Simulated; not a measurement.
# AlH₂+ (triplet): one geometry, many settings at distance Al1–H2 = 5.942 Å

What do other methods and options give for AlH₂+ (triplet) at this geometry, and how long do they take?

Program: an electronic-structure code, Gaussian basis. Level of theory: the settings change from run to run. These are calculated values, not measurements.

19 further runs of the same task are left out: 4 for a known fault of the program, 9 that didn't finish, 6 set aside as unsound or not needed.

## (1) The system

The geometry derives from a PBE0/def2-TZVP stationary point (not a proven minimum). One bond is set to the value named and the two fragments are kept rigid.

3 atoms, charge 1, spin multiplicity 3.

Atoms are counted from 1 here; the program's logs count them from 0.

Bond lengths: Al1–H3 1.722 Å.

## (2) NEVPT4(SD)(2,3)/def2-SVP

File in.yaml:

```yaml
crystal:
  periodic: [false, false, false]
  atoms:
    - {symbol: Al, position_ang: [0.000000, -0.076616, -0.227174]}
    - {symbol: H, position_ang: [0.000000, 3.027130, 4.839790]}
    - {symbol: H, position_ang: [0.000000, -0.976195, 1.241417]}
basis:
  gaussian: {orbitals: def2-SVP}
total_charge: 1
magnetization: {spin_polarized: false, initial_magnetization: 2}
correlation: {method: fic_nevpt4_sd, electrons: outside_noble_gas, active_space: {window: {electrons: 2, orbitals: 3}}}
```

Launch:

```bash
dft run in.yaml --threads 1 --pin off --events-out ev --progress --plain --max-ram 2393MiB
```

Output:

```text
Functional definition: HF
  name "HF"
  cite "Fock, Z. Phys. 61, 126 (1930) doi:10.1007/BF01340294"
  parent pbe
  exchange = exact_x
  correlation = 0
262 factors; integrals over basis functions are off by at most 9.7e-4 eV
mean field evaluation 1: about -6600.8686 eV, gradient 5.9e0 eV
mean field evaluation 2: about -6600.8694 eV, gradient 5.9e0 eV
mean field evaluation 4: about -6601.3549 eV, gradient 1.0e0 eV
mean field evaluation 8: about -6601.4139 eV, gradient 1.4e-1 eV
mean field -6601.41435403 eV, -242.5975029112 hartree, gradient 3.0e-6 eV, S^2 2.000000; 0 other end points of the search recorded, 0 dependent functions left out
reference -6601.41435403 eV, -242.5975029112 hartree; 8, 6 occupied and 20, 22 virtual orbitals, 262 factors
state -6601.41435403 eV, -242.5975029112 hartree
state -6601.41435403 eV, -242.5975029112 hartree; corrected -6602.63414661 eV, -242.6423294619 hartree
WARN: 1 active orbitals are nearly empty or full. The corrections depend on them more than the energy does, and are more stable in an active space without them
Total energy: -6602.63414661 eV, -242.6423294619 hartree
```

Wall time 0.45 s (1 thread of Intel Xeon Platinum 8259CL at 2.50GHz, shared host).

From the report: 5 determinants; active occupations 1.00, 1.00, 0.00. The report marks this result as in doubt.

## (3) CCSD on UHF/def2-SVPD

File in.yaml:

```yaml
crystal:
  periodic: [false, false, false]
  atoms:
    - {symbol: Al, position_ang: [0.000000, -0.076616, -0.227174]}
    - {symbol: H, position_ang: [0.000000, 3.027130, 4.839790]}
    - {symbol: H, position_ang: [0.000000, -0.976195, 1.241417]}
basis:
  gaussian: {orbitals: def2-SVPD}
total_charge: 1
magnetization: {spin_polarized: true, initial_magnetization: 2}
correlation: {method: ccsd, electrons: outside_noble_gas}
```

Same command.

Output (excerpt; [...] marks lines left out):

```text
Functional definition: HF
  name "HF"
  cite "Fock, Z. Phys. 61, 126 (1930) doi:10.1007/BF01340294"
  parent pbe
[...]
370 factors; integrals over basis functions are off by at most 1.1e-3 eV
[...]
mean field -6601.63094566 eV, -242.6054625068 hartree, gradient 2.3e-6 eV, S^2 2.042834; 0 other end points of the search recorded, 0 dependent functions left out
5 core orbitals not correlated: weight in the atoms' cores, before any rotation towards them, 1.000 or more for the frozen orbitals, at most 0.000 for the correlated occupied ones
reference -6601.63094566 eV, -242.6054625068 hartree; 3, 1 occupied and 32, 34 virtual orbitals, 370 factors
second order -0.78145530 eV of doubles, -0.00000000 eV of singles
cycle   1  -0.99618873 eV  change   -2.1e-1 eV  update   5.0e-2
[...]
cycle  11  -1.16444148 eV  change   -5.1e-7 eV  update   7.1e-7
Total energy: -6602.79538714 eV, -242.6482549420 hartree
```

Run time: 0.48 s. Hardware: 1 thread of Intel Xeon Platinum 8259CL at 2.50GHz, shared host.

From the report: ⟨S²⟩ of the determinant 2.043 (pure triplet: 2.00); correlation -1.1644 eV; T1 0.023; largest double amplitude 0.08.

## (4) CASSCF(4,5)/6-31G

File in.yaml:

```yaml
crystal:
  periodic: [false, false, false]
  atoms:
    - {symbol: Al, position_ang: [0.000000, -0.076616, -0.227174]}
    - {symbol: H, position_ang: [0.000000, 3.027130, 4.839790]}
    - {symbol: H, position_ang: [0.000000, -0.976195, 1.241417]}
basis:
  gaussian: {orbitals: 6-31G}
total_charge: 1
magnetization: {spin_polarized: false, initial_magnetization: 2}
correlation: {active_space: {window: {electrons: 4, orbitals: 5}}}
scf: {lower_state_search: off}
output: {forces: true}
```

Same command.

Output (excerpt; [...] marks lines left out):

```text
Functional definition: HF
  name "HF"
  cite "Fock, Z. Phys. 61, 126 (1930) doi:10.1007/BF01340294"
  parent pbe
[...]
202 factors; integrals over basis functions are off by at most 1.5e-4 eV
[...]
mean field -6602.96735085 eV, -242.6545744918 hartree, gradient 8.9e-6 eV, S^2 2.000000; 0 other end points of the search recorded, 0 dependent functions left out
reference -6602.96735085 eV, -242.6545744918 hartree; 8, 6 occupied and 9, 11 virtual orbitals, 202 factors
state -6603.78896278 eV, -242.6847681731 hartree
[...]
Total energy: -6603.78896278 eV, -242.6847681731 hartree
Atom 0 at     0.000000    -0.076616    -0.227174 Å, force    -0.000000    -0.151716     0.250155 eV/Å
Atom 1 at     0.000000     3.027130     4.839790 Å, force    -0.000000    -0.000776    -0.001254 eV/Å
Atom 2 at     0.000000    -0.976195     1.241417 Å, force     0.000000     0.152492    -0.248902 eV/Å
Dipole moment:     0.000000    -0.143238    -0.440675 e Å
Checks for a lower state left out: stability, starts, cluster_reference, orbital_swaps, neighbouring_geometries, increment
```

Wall time 0.24 s (1 thread of Intel Xeon Platinum 8259CL at 2.50GHz, shared host).

From the report: 100 determinants; active occupations 1.94, 1.00, 0.99, 0.04, 0.02.

## (5) CCSD on UHF/6-31G

File in.yaml:

```yaml
crystal:
  periodic: [false, false, false]
  atoms:
    - {symbol: Al, position_ang: [0.000000, -0.076616, -0.227174]}
    - {symbol: H, position_ang: [0.000000, 3.027130, 4.839790]}
    - {symbol: H, position_ang: [0.000000, -0.976195, 1.241417]}
basis:
  gaussian: {orbitals: 6-31G}
total_charge: 1
magnetization: {spin_polarized: true, initial_magnetization: 2}
correlation: {method: ccsd, electrons: valence}
scf: {omitted_lower_state_checks: [cluster_reference]}
output: {forces: true}
```

The command is unchanged.

Output (excerpt; [...] marks lines left out):

```text
Functional definition: HF
  name "HF"
  cite "Fock, Z. Phys. 61, 126 (1930) doi:10.1007/BF01340294"
  parent pbe
[...]
202 factors; integrals over basis functions are off by at most 1.5e-4 eV
[...]
mean field -6603.14556905 eV, -242.6611238897 hartree, gradient 2.6e-6 eV, S^2 2.046994; 0 other end points of the search recorded, 0 dependent functions left out
5 core orbitals not correlated: weight in the atoms' cores, before any rotation towards them, 1.000 or more for the frozen orbitals, at most 0.000 for the correlated occupied ones
reference -6603.14556905 eV, -242.6611238897 hartree; 3, 1 occupied and 9, 11 virtual orbitals, 202 factors
second order -0.48187382 eV of doubles, -0.00000000 eV of singles
cycle   1  -0.67253647 eV  change   -1.9e-1 eV  update   5.4e-2
[...]
cycle  10  -0.87505650 eV  change    4.6e-6 eV  update   1.3e-6
[...]
Total energy: -6604.02062555 eV, -242.6932816231 hartree
Atom 0 at     0.000000    -0.076616    -0.227174 Å, force    -0.000000    -0.056445     0.094649 eV/Å
Atom 1 at     0.000000     3.027130     4.839790 Å, force     0.000000    -0.000788    -0.001270 eV/Å
Atom 2 at     0.000000    -0.976195     1.241417 Å, force     0.000000     0.057233    -0.093380 eV/Å
Dipole moment:    -0.000000    -0.151658    -0.426921 e Å
Checks for a lower state left out: cluster_reference
```

Run time: 0.3 s. Hardware: 1 thread of Intel Xeon Platinum 8259CL at 2.50GHz, shared host.

From the report: ⟨S²⟩ of the determinant 2.047 (pure triplet: 2.00); correlation -0.8751 eV; T1 0.024; largest double amplitude 0.10.

## (6) MRCISD+Q(relaxed)(2,3)/6-31G*

File in.yaml:

```yaml
crystal:
  periodic: [false, false, false]
  atoms:
    - {symbol: Al, position_ang: [0.000000, -0.076616, -0.227174]}
    - {symbol: H, position_ang: [0.000000, 3.027130, 4.839790]}
    - {symbol: H, position_ang: [0.000000, -0.976195, 1.241417]}
basis:
  gaussian: {orbitals: "6-31G*"}
total_charge: 1
magnetization: {spin_polarized: false, initial_magnetization: 2}
correlation: {method: fic_mrcisd_q_relaxed, electrons: all, active_space: {window: {electrons: 2, orbitals: 3}, states: [{multiplicity: 3, weights: [1, 1]}]}}
```

The command is unchanged.

Output (excerpt; [...] marks lines left out):

```text
Functional definition: HF
  name "HF"
  cite "Fock, Z. Phys. 61, 126 (1930) doi:10.1007/BF01340294"
  parent pbe
[...]
363 factors; integrals over basis functions are off by at most 2.2e-7 eV
[...]
mean field -6603.18456153 eV, -242.6625568371 hartree, gradient 3.4e-6 eV, S^2 2.000000; 0 other end points of the search recorded, 0 dependent functions left out
reference -6603.18456153 eV, -242.6625568371 hartree; 8, 6 occupied and 15, 17 virtual orbitals, 363 factors
state -6603.17501759 eV, -242.6622061035 hartree
state -6599.36541337 eV, -242.5222057308 hartree
contracted CI cycle   1: correlation 0.00000000 eV, 0.0000000000 hartree, residual 9.35e0 eV
contracted CI cycle   2: correlation -1.24260723 eV, -0.0456649736 hartree, residual 2.14e0 eV
contracted CI cycle   3: correlation -1.34191964 eV, -0.0493146371 hartree, residual 8.52e-1 eV
[...]
contracted CI cycle   2: correlation -1.47203896 eV, -0.0540964341 hartree, residual 2.89e0 eV
contracted CI cycle   3: correlation -1.68634298 eV, -0.0619719613 hartree, residual 1.45e0 eV
contracted CI cycle   4: correlation -1.72729904 eV, -0.0634770690 hartree, residual 4.34e-1 eV
contracted CI cycle   5: correlation -1.73085166 eV, -0.0636076251 hartree, residual 1.23e-1 eV
contracted CI cycle   6: correlation -1.73110227 eV, -0.0636168352 hartree, residual 3.46e-2 eV
contracted CI cycle   7: correlation -1.73112336 eV, -0.0636176100 hartree, residual 1.23e-2 eV
contracted CI cycle   8: correlation -1.73112622 eV, -0.0636177152 hartree, residual 5.33e-3 eV
contracted CI cycle   9: correlation -1.73112658 eV, -0.0636177284 hartree, residual 1.46e-3 eV
contracted CI cycle  10: correlation -1.73112661 eV, -0.0636177293 hartree, residual 3.93e-4 eV
state -6599.36541337 eV, -242.5222057308 hartree; corrected -6601.30656370 eV, -242.5935416898 hartree
Total energy: -6602.96855010 eV, -242.6546185634 hartree
```

It took 1 s on 1 thread of Intel Xeon Platinum 8259CL at 2.50GHz, shared host.

From the report: 5 determinants; active occupations (of the averaged states) 1.00, 0.50, 0.50.

## (7) HF/def2-TZVP

File in.yaml:

```yaml
crystal:
  periodic: [false, false, false]
  atoms:
    - {symbol: Al, position_ang: [0.000000, -0.076616, -0.227174]}
    - {symbol: H, position_ang: [0.000000, 3.027130, 4.839790]}
    - {symbol: H, position_ang: [0.000000, -0.976195, 1.241417]}
basis:
  gaussian: {orbitals: def2-TZVP, fitting: {mean_field: def2-universal-jkfit}}
total_charge: 1
magnetization: {spin_polarized: false, initial_magnetization: 2}
hamiltonian: {xc: hf}
output: {forces: true, orbitals: {seedname: orbitals}}
```

Launched as before.

Output (excerpt; [...] marks lines left out):

```text
Functional definition: HF
  name "HF"
  cite "Fock, Z. Phys. 61, 126 (1930) doi:10.1007/BF01340294"
  parent pbe
[...]
164 factors; integrals over basis functions are off by at most 1.5e0 eV
[...]
mean field -6603.72433201 eV, -242.6823930364 hartree, gradient 2.2e-5 eV, S^2 2.000000; 0 other end points of the search recorded, 0 dependent functions left out
[...]
reference -6603.72433201 eV, -242.6823930364 hartree; 8, 6 occupied and 41, 43 virtual orbitals, 164 factors
Total energy: -6603.72433201 eV, -242.6823930364 hartree
Atom 0 at     0.000000    -0.076616    -0.227174 Å, force    -0.000000    -0.879458     1.437258 eV/Å
Atom 1 at     0.000000     3.027130     4.839790 Å, force    -0.000000    -0.000348    -0.000653 eV/Å
Atom 2 at     0.000000    -0.976195     1.241417 Å, force     0.000000     0.879806    -1.436604 eV/Å
Dipole moment:    -0.000000    -0.095761    -0.514775 e Å
```

Wall time 0.18 s (1 thread of Intel Xeon Platinum 8259CL at 2.50GHz, shared host).

## (8) BCCD on UHF/def2-SVP

File in.yaml:

```yaml
crystal:
  periodic: [false, false, false]
  atoms:
    - {symbol: Al, position_ang: [0.000000, -0.076616, -0.227174]}
    - {symbol: H, position_ang: [0.000000, 3.027130, 4.839790]}
    - {symbol: H, position_ang: [0.000000, -0.976195, 1.241417]}
basis:
  gaussian: {orbitals: def2-SVP}
total_charge: 1
magnetization: {spin_polarized: true, initial_magnetization: 2}
correlation: {method: bccd, electrons: outside_noble_gas}
output: {forces: true}
```

Same command.

Output (excerpt; [...] marks lines left out):

```text
Functional definition: HF
  name "HF"
  cite "Fock, Z. Phys. 61, 126 (1930) doi:10.1007/BF01340294"
  parent pbe
[...]
262 factors; integrals over basis functions are off by at most 9.7e-4 eV
[...]
mean field -6601.58495078 eV, -242.6037722263 hartree, gradient 1.6e-6 eV, S^2 2.043859; 0 other end points of the search recorded, 0 dependent functions left out
5 core orbitals not correlated: weight in the atoms' cores, before any rotation towards them, 1.000 or more for the frozen orbitals, at most 0.000 for the correlated occupied ones
reference -6601.58495078 eV, -242.6037722263 hartree; 3, 1 occupied and 20, 22 virtual orbitals, 262 factors
second order -0.74878367 eV of doubles, -0.00000000 eV of singles
cycle   1  -0.96329994 eV  change   -2.1e-1 eV  update   5.0e-2
[...]
cycle  11  -1.12122190 eV  change   -8.8e-7 eV  update   6.4e-7
[...]
Total energy: -6602.70617269 eV, -242.6449763712 hartree
Atom 0 at     0.000000    -0.076616    -0.227174 Å, force     0.000000    -0.433272     0.708934 eV/Å
Atom 1 at     0.000000     3.027130     4.839790 Å, force     0.000000    -0.000433    -0.000750 eV/Å
Atom 2 at     0.000000    -0.976195     1.241417 Å, force    -0.000000     0.433705    -0.708184 eV/Å
Dipole moment:     0.000000    -0.141081    -0.440968 e Å
```

Wall time 0.75 s (1 thread of Intel Xeon Platinum 8259CL at 2.50GHz, shared host).

From the report: ⟨S²⟩ of the determinant 2.044 (pure triplet: 2.00); correlation -1.1212 eV; largest double amplitude 0.10.

## (9) CCSDT(Q) on UHF/6-31++G**

in.yaml, as its differences from that of step 8:

```diff
@@ -7,6 +7,6 @@
 basis:
-  gaussian: {orbitals: def2-SVP}
+  gaussian: {orbitals: "6-31++G**", point_charges: [{charge: 0.50, position_ang: [3.273, -0.760, 0.808]}]}
 total_charge: 1
 magnetization: {spin_polarized: true, initial_magnetization: 2}
-correlation: {method: bccd, electrons: outside_noble_gas}
-output: {forces: true}
+correlation: {method: ccsdt_q, electrons: outside_noble_gas}
+scf: {lower_state_search: full}
```

Same command.

Output (excerpt; [...] marks lines left out):

```text
Functional definition: HF
  name "HF"
  cite "Fock, Z. Phys. 61, 126 (1930) doi:10.1007/BF01340294"
  parent pbe
[...]
510 factors; integrals over basis functions are off by at most 2.5e-7 eV
[...]
mean field -6601.37599879 eV, -242.5960933824 hartree, gradient 2.6e-6 eV, S^2 2.042566; 5 other end points of the search recorded, 0 dependent functions left out
determinant -6601.37599879 eV, -242.5960933824 hartree, with singles and doubles -6602.49328308 eV, -242.6371528225 hartree
determinant -6598.29774286 eV, -242.4829695633 hartree, with singles and doubles -6599.11950139 eV, -242.5131686322 hartree
5 core orbitals not correlated: weight in the atoms' cores, before any rotation towards them, 1.000 or more for the frozen orbitals, at most 0.000 for the correlated occupied ones
reference -6601.37599879 eV, -242.5960933824 hartree; 3, 1 occupied and 27, 29 virtual orbitals, 510 factors
second order -0.72975518 eV of doubles, -0.00000000 eV of singles
cycle   1  -0.92252665 eV  change   -1.9e-1 eV  update   5.0e-2
[...]
cycle  13  -1.10744265 eV  change   -2.4e-7 eV  update   4.5e-7
perturbative correction -0.00000004 eV, -0.0000000013 hartree
Total energy: -6602.48344148 eV, -242.6367911504 hartree
```

It took 2.2 s on 1 thread of Intel Xeon Platinum 8259CL at 2.50GHz, shared host.

From the report: ⟨S²⟩ of the determinant 2.043 (pure triplet: 2.00); correlation -1.1074 eV; T1 0.024; largest double amplitude 0.08.

## (10) CCSD on UHF/cc-pVTZ

File in.yaml:

```yaml
crystal:
  periodic: [false, false, false]
  atoms:
    - {symbol: Al, position_ang: [0.000000, -0.076616, -0.227174]}
    - {symbol: H, position_ang: [0.000000, 3.027130, 4.839790]}
    - {symbol: H, position_ang: [0.000000, -0.976195, 1.241417]}
basis:
  gaussian: {orbitals: cc-pVTZ}
total_charge: 1
magnetization: {spin_polarized: true, initial_magnetization: 2}
hamiltonian: {pseudopotentials: {relativity: none}}
correlation: {method: ccsd, electrons: outside_noble_gas, diis_vectors: 12}
```

Launched as before.

Output (excerpt; [...] marks lines left out):

```text
Functional definition: HF
  name "HF"
  cite "Fock, Z. Phys. 61, 126 (1930) doi:10.1007/BF01340294"
  parent pbe
[...]
357 factors; integrals over basis functions are off by at most 9.0e-4 eV
[...]
mean field -6604.02454366 eV, -242.6934256110 hartree, gradient 2.9e-6 eV, S^2 2.045652; 0 other end points of the search recorded, 0 dependent functions left out
5 core orbitals not correlated: weight in the atoms' cores, before any rotation towards them, 1.000 or more for the frozen orbitals, at most 0.000 for the correlated occupied ones
reference -6604.02454366 eV, -242.6934256110 hartree; 3, 1 occupied and 54, 56 virtual orbitals, 357 factors
second order -0.88817040 eV of doubles, -0.00000000 eV of singles
cycle   1  -1.09447490 eV  change   -2.1e-1 eV  update   5.0e-2
[...]
cycle  10  -1.26597549 eV  change   -2.4e-6 eV  update   3.6e-6
Total energy: -6605.29051915 eV, -242.7399493522 hartree
```

Wall time 0.9 s (1 thread of Intel Xeon Platinum 8259CL at 2.50GHz, shared host).

From the report: ⟨S²⟩ of the determinant 2.046 (pure triplet: 2.00); correlation -1.2660 eV; T1 0.023; largest double amplitude 0.09.

## (11) The runs in one table

 † marks a result that the program doubts.

```
                                                 level         correlated  functions  energy (eV)    time
                            NEVPT4(SD)(2,3)/def2-SVP †  outside noble gas         28   -6602.6341  0.45 s
                                 CCSD on UHF/def2-SVPD  outside noble gas         40   -6602.7954  0.48 s
                                     CASSCF(4,5)/6-31G                            17   -6603.7890  0.24 s
                                     CCSD on UHF/6-31G            valence         17   -6604.0206   0.3 s
MRCISD+Q(relaxed)(2,3)/6-31G* (mean of several states)                all         23   -6602.9686     1 s
                                          HF/def2-TZVP                            49   -6603.7243  0.18 s
                                  BCCD on UHF/def2-SVP  outside noble gas         28   -6602.7062  0.75 s
     CCSDT(Q) on UHF/6-31++G** (beside a point charge)  outside noble gas         35   -6602.4834   2.2 s
                                   CCSD on UHF/cc-pVTZ  outside noble gas         62   -6605.2905   0.9 s
```

## (12) Results

| quantity | value |
| --- | --- |
| runs | 9 |
| quickest | HF/def2-TZVP, 0.18 s |
| slowest | CCSDT(Q) on UHF/6-31++G** (beside a point charge), 2.2 s |

Total energies in different bases, with other cores or another treatment of relativity can't be set against each other. CCSDT(Q) on UHF/6-31++G** (beside a point charge) took 12 times as long as HF/def2-TZVP; the jobs differ in more than the method.
